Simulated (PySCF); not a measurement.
**HF/STO-3G run of C2H4O (acetaldehyde)**

What is the vertical electron affinity of C2H4O (acetaldehyde) at HF/STO-3G? Input form: a Python script.

The calculation is run with PySCF 2.14.0.

3 further runs of the same task are left out: 3 set aside as unsound or not needed.

**Experimental background.**

Acetaldehyde has been measured as a gas and as a molecule held in cold ices. Rotational constants have been determined for the doubly deuterated species CHD₂CHO in its ground vibrational state, by millimetre and submillimetre spectroscopy of low-pressure gas at room temperature. For the Out configuration, of $C_1$ symmetry, $A = 45141.6390(39)$, $B = 9176.20044(90)$ and $C = 8187.14615(81)$ MHz; for the higher-energy In configuration, of $C_s$ symmetry, $A = 47940.4115(57)$, $B = 8778.6906(14)$ and $C = 8175.0645(13)$ MHz [1].

In the singly deuterated species CH₂DCHO, the Out configuration lies above the In configuration by $15.55866(4)$ cm$^{-1}$, a value quoted from earlier work [1]. This is purely a difference in zero-point energy: a static calculation gives the two configurations the same energy.

The infrared bands come from ices, so the surroundings may shift them from their gas-phase positions. The C=O stretch lies at $1732.2$ cm$^{-1}$ in CO ice at 15 K [2], and at $1728$ cm$^{-1}$ for acetaldehyde formed in ultraviolet-irradiated CO:CH₄ ice, where a contribution from formaldehyde was assumed to be absent because none was seen on desorption [4]. In CH₃CH¹⁸O, formed in a reactive ice at 10 K, it lies at $1677$ cm$^{-1}$ [3], mainly because of the heavier oxygen.

The band of the symmetric CH₃ deformation mixed with CH wagging is at $1349.4$ cm$^{-1}$ in CO ice at 15 K [2]. In CH₃CH¹⁸O the CH₃ deformation is at $1351$ cm$^{-1}$ and the C–C stretch at $1133$ cm$^{-1}$, both within 1 cm$^{-1}$ of their positions in the main isotopologue [3].

In photoionisation mass spectrometry of the gas formed during CO₂ hydrogenation over activated CuFeO₂, the signal at $m/z = 44$ has an inflection at a photon energy of $10.25$ eV, assigned to acetaldehyde after other species of that mass were excluded [5]. The inflection served to identify the molecule and is not a precise ionisation energy.

Sources

[1] "Millimetre and sub-millimetre spectroscopy of doubly deuterated acetaldehyde (CHD2CHO) and first detection towards IRAS 16293-2422" (2023, arXiv:2301.06315)
[2] "Infrared spectra of complex organic molecules in astronomically relevant ice matrices. I. Acetaldehyde, ethanol, and dimethyl ether" (2017, arXiv:1712.04796)
[3] "Formation of complex molecules in translucent clouds: Acetaldehyde, vinyl alcohol, ketene, and ethanol via nonenergetic processing of C2H2 ice" (2020, arXiv:2002.06971)
[4] "Formation of NH2CHO and CH3CHO upon UV photoprocessing of interstellar ice analogs" (2020, arXiv:2004.01151)
[5] "Ambient-pressure hydrogenation of CO2 into long-chain olefins" (2022, doi:10.1038/s41467-022-29971-5)

The runs below aren't set against these values.

## 1. Starting point

C2H4O has 7 atoms, charge 0, and is taken as a singlet. SMILES: `CC=O`. The coordinates come from a GFN2-xTB relaxation.

Bond lengths: C1–C2 1.499 Å, C2–O3 1.198 Å, C1–H4 1.089 Å, C1–H5 1.089 Å, C1–H6 1.085 Å, C2–H7 1.108 Å. Angles: C1–C2–O3 124.8°, C1–C2–H7 114.6°, O3–C2–H7 120.6°, C2–C1–H4 108.9°, C2–C1–H5 109.3°, C2–C1–H6 111.9°, H4–C1–H5 107.0°, H4–C1–H6 109.7°, H5–C1–H6 110.0°.

## 2. A single-point energy at HF/STO-3G

The input, geometry.xyz:

```xyz
7
C2H4O
C     -0.508020     0.328100    -0.228290
C      0.673160    -0.419700     0.312500
O      1.208210    -1.341800    -0.233890
H     -1.346990    -0.359890    -0.325590
H     -0.276690     0.690390    -1.228750
H     -0.789060     1.158230     0.410870
H      1.039390    -0.055330     1.293150
```

The input, calc.py:

```python
from pyscf import gto, scf

mol = gto.Mole()
mol.atom = 'geometry.xyz'
mol.basis = 'sto-3g'
mol.max_memory = 1860
mol.verbose = 3
mol.build()

myscf = scf.RHF(mol)
myscf.conv_tol = 1e-10
myscf.kernel()
if not myscf.converged:
    myscf = myscf.newton().run(myscf.mo_coeff, myscf.mo_occ)

e_tot = myscf.e_tot
print('Final energy', e_tot)
```

On the command line:

```
$ OMP_NUM_THREADS=1 python calc.py
```

Output:

```text
converged SCF energy = -150.941752655315
Final energy -150.9417526553154
```

It took 0.83 s on 1 thread of Intel Xeon Platinum 8488C (Sapphire Rapids), shared host; peak memory 0.098 GiB.

## 3. The doublet anion at the same level

The input, job.py:

```python
from pyscf import gto, scf

mol = gto.Mole()
mol.atom = '''
C     -0.960019     0.620019    -0.431406
C      1.272088    -0.793118     0.590539
O      2.283186    -2.535635    -0.441988
H     -2.545442    -0.680094    -0.615276
H     -0.522868     1.304648    -2.322001
H     -1.491107     2.188737     0.776432
H      1.964162    -0.104559     2.443699
'''
mol.basis = 'sto-3g'
mol.verbose = 3
mol.unit = 'bohr'
mol.max_memory = 1860
mol.charge = -1
mol.spin = 1
mol.build()

mf = scf.UHF(mol)
mf.conv_tol = 1e-10
mf.kernel()
if not mf.converged:
    mf = mf.newton().run(mf.mo_coeff, mf.mo_occ)

e_tot = mf.e_tot
print(f'total energy: {e_tot:.8f} hartree')
```

On the command line:

```
$ OMP_NUM_THREADS=1 python job.py
```

Output:

```text
converged SCF energy = -150.686582098625  <S^2> = 0.75393161  2S+1 = 2.0039278
total energy: -150.68658210 hartree
```

Wall time 0.75 s (1 thread of Intel Xeon Platinum 8488C (Sapphire Rapids), shared host); peak memory 0.1 GiB.

## 4. Summary of results

Level: HF/STO-3G.

| quantity | value |
| --- | --- |
| singlet C2H4O: total energy | -150.94175 Eh |
| singlet C2H4O: dipole moment | 1.73 D |
| singlet C2H4O: HOMO energy | -9.13 eV |
| singlet C2H4O: LUMO energy | 8.06 eV |
| singlet C2H4O: HOMO–LUMO gap | 17.19 eV |
| doublet anion: total energy | -150.68658 Eh |
| doublet anion: HOMO energy (highest over α and β) | 5.95 eV |
| doublet anion: LUMO energy (lowest over α and β) | 21.38 eV |
| doublet anion: ⟨S²⟩ | 0.754 |
| vertical electron affinity (to the doublet anion) | -6.944 eV |

**Reading.** The anion lies 6.94 eV (160 kcal/mol) above the neutral: the electron isn't bound at this level, and such a value depends on the basis. Without diffuse functions anions come out too high. Hartree–Fock misses the correlation that binds many anions. In a minimal basis such a difference can be off by several eV, whatever the method. Mulliken charges (singlet C2H4O) run from -0.22 on O3 to +0.16 on C2; they depend strongly on the basis. Mulliken charges (doublet anion) run from -0.49 on O3 to -0.01 on H6; they depend strongly on the basis. The HOMO (doublet anion) lies at positive energy, 5.95 eV: the electron is unbound at this level or held by a compact basis; values depend on the basis.
